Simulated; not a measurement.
According to DFT-r²SCAN with PAW potentials, RuS2 in the cubic phase (Pa-3; Ru on 4a, S on 8c) relaxes to a = 5.632 Å. Ru has 6 nearest neighbours from 2.36 Å (octahedral); S has 4 nearest neighbours from 2.19 Å (tetrahedral). Its formation energy from the elements is -0.71 eV/atom, with no fitted shifts.

It is gapped at this level: 0.88 eV (indirect). The valence maximum lies on the Γ–X line, 90 % of the way from Γ and the conduction minimum at Γ.

Measured, for comparison: ΔH_f (eV/atom) -0.71 [room temperature; 298 K; as given in Amanda Wang, Ryan Kingsbury, Matthew McDermott et al., Scientific Reports (2021), doi:10.1038/s41598-021-94550-5] against -0.71. The calculation is for a static lattice.

Symmetry was held in the r²SCAN relaxation. The run is not spin-polarised. The references are the lowest solids computed at this level, not always the standard phases. Spin–orbit coupling is left out wherever it is not named.

Potentials: the later of the program's two PAW sets.
